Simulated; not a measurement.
For HfO2 (P2₁/c, No. 14), BLYP (plane waves, PAW) gives:

```
Property                             Value
---------------------------  -------------
equilibrium volume per atom  12.16 Å³/atom
bulk modulus                       186 GPa
cohesive energy               7.33 eV/atom
band gap                           4.08 eV
```

Question: What does r²SCAN+rVV10 (PAW) give for the same quantities?

Answer: 
- equilibrium volume per atom: 11.41 Å³/atom (decreases by 6.2 %)
- bulk modulus: 179 GPa (decreases by 3.8 %)
- cohesive energy: 7.99 eV/atom (rises by 0.66 eV/atom)
- band gap: 4.59 eV (goes up by 0.51 eV)

For comparison: band gap 5.7 eV (measured, temperature not stated, not corrected to a static lattice, our sources range from 5.70 to 5.84; as tabulated in Choudhary et al. (2018), arXiv:1804.01032).

Changes are worked out from the printed values.

Unless a cell is named, each level is at its own relaxed cell (BLYP 12.16, r²SCAN+rVV10 11.42 Å³/atom).

Levels without +SOC leave out spin–orbit coupling, which shifts energies and cells of such heavy elements.

Levels without +SOC have no spin–orbit coupling; where heavier elements are present it shifts gaps, mostly down, and can invert bands. Density-functional gaps are differences of (generalised) Kohn–Sham levels.

Caveats: the relaxation could not lower the start's symmetry, so the cell can be a saddle point above a distorted one (BLYP, r²SCAN+rVV10). The program's density-functional and Hartree–Fock values are scalar-relativistic unless marked +SOC, with PAW data made under PBE.
